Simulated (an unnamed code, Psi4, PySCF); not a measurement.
Species: HOCl, net charge 0, singlet state. SMILES: OCl
Structure (B3LYP-D3(BJ)/def2-TZVP (unnamed code) minimum search):
```xyz
3

O      0.0220     1.1044    -0.0012
H     -0.9233     1.3146     0.0160
Cl     0.0439    -0.5970    -0.0004
```

BP86/def2-SVP beside other levels, property by property. Conventions: UHF or UKS for open shells; non-relativistic; atomisation electronic, to ground-state atoms; valence correlation only; no spin-orbit coupling; 6-31G* and kin with 6d, 5d where marked; dispersion terms only where a functional's name holds one. CBS(X,Y): correlation extrapolated as X^-3; Hartree-Fock from the larger set. Ab initio and DFT rows: single points at B3LYP-D3(BJ) geometries (unnamed code), with unscaled harmonic terms from B3LYP/6-31G* at its own minima, enthalpies of formation by atomisation with measured atoms.

Measured values: Active Thermochemical Tables 1.112 (ions: stationary electron), as tabulated in the package chemicals; Active Thermochemical Tables 1.112 (ions: stationary electron), as tabulated in the package chemicals; G2/97 table in ASE (Curtiss et al.); Active Thermochemical Tables 1.112 (ions: stationary electron), as tabulated in the package chemicals; G2/97 table in ASE (Curtiss et al.), the entry of HO doubted and unchecked; they hold spin-orbit and core effects, anharmonicity. Coupled cluster (unnamed code) is a level with limits of its own, used here on species with T1 under 0.025 (0.045 for open shells) and stable references: (a) CCSD(T)/CBS(aug-cc-pV(T+d)Z,aug-cc-pV(Q+d)Z); (b) CCSD(T)/CBS(cc-pV(T+d)Z,cc-pV(Q+d)Z).

| property | BP86/def2-SVP (PySCF) | PBE/6-31G* (unnamed code) | B3LYP/6-31G* (unnamed code) | wB97X-D/6-31G* (Psi4) | to compare with |
|---|---|---|---|---|---|
| H-O bond dissociation enthalpy at 298 K, to [O]Cl + H atom (kcal/mol) | 91.8 | 87.2 | 89.3 | 90.7 | 94.7 measured |
| Cl-O bond dissociation enthalpy at 298 K, to [OH] (HO) + Cl atom (kcal/mol) | 60.3 | 61.3 | 50.6 | 52.5 | 56.7 measured |
| enthalpy of formation at 298 K (kcal/mol) | -24.1 | -20.3 | -7.7 | -9.2 | -18.4 measured |
| atomisation energy (kcal/mol) | 170.8 | 167.0 | 154.4 | 155.9 | 166.0 coupled cluster (a) |
| proton affinity at O (heteroatom site), enthalpy at 298 K, to [OH2+]Cl (kcal/mol) | 156.3 | 152.2 | 153.1 | 153.8 | 152.4 coupled cluster (b) |

As the rows show:
- H-O bond dissociation enthalpy at 298 K, to [O]Cl + H atom: BP86/def2-SVP lies 2.9 kcal/mol below the measured value.
- Cl-O bond dissociation enthalpy at 298 K, to [OH] (HO) + Cl atom: BP86/def2-SVP lies 3.6 kcal/mol above the measured value.
- enthalpy of formation at 298 K: BP86/def2-SVP lies 5.7 kcal/mol below the measured value.
- atomisation energy: BP86/def2-SVP lies 4.8 kcal/mol above coupled cluster.
- proton affinity at O (heteroatom site), enthalpy at 298 K, to [OH2+]Cl: BP86/def2-SVP lies 3.9 kcal/mol above coupled cluster.

The properties are those with a value to compare with, at most eight drawn at random. No case is left out for the size of its miss. Left out are saddle points of the reference geometry, anions that the best level run finds unbound, excited spin states, species near biochemistry, cases with under five habitual levels, runs that failed or whose electronic state is in doubt, and table entries that another table contradicts.
